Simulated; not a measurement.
**Antifluorite Mg2Sn**

Computed with HSE06 (PAW).

Numerical settings: plane-wave cutoff 500 eV, 6×6×6 k mesh, Fermi–Dirac smearing 0.1 eV, scalar-relativistic PAW data made under PBE.

Cell (relaxed at this level):

```cif
data_Mg2Sn
_chemical_formula_sum 'Mg2 Sn1'
_space_group_name_H-M_alt 'P 1'
_space_group_IT_number 1
_cell_length_a 4.78662
_cell_length_b 4.78662
_cell_length_c 4.78662
_cell_angle_alpha 60.000
_cell_angle_beta 60.000
_cell_angle_gamma 60.000
loop_
_space_group_symop_operation_xyz
  'x, y, z'
loop_
_atom_site_label
_atom_site_type_symbol
_atom_site_fract_x
_atom_site_fract_y
_atom_site_fract_z
_atom_site_occupancy
Mg1 Mg 0.25000 0.25000 0.25000 1
Mg2 Mg 0.75000 0.75000 0.75000 1
Sn1 Sn 0.00000 0.00000 0.00000 1
```

For antifluorite Mg2Sn, the band gap is 0.18 eV (under three smearing widths, so not firm).

Measured, for comparison: band gap 0.36 eV (temperature not stated, not corrected to a static lattice, indirect, Γ–X; as tabulated in Ryu et al. (2019), arXiv:1905.06140).

Spin–orbit coupling is not included.

Computed values are for the static lattice.

The result took about 7 core-minutes (a rough figure).
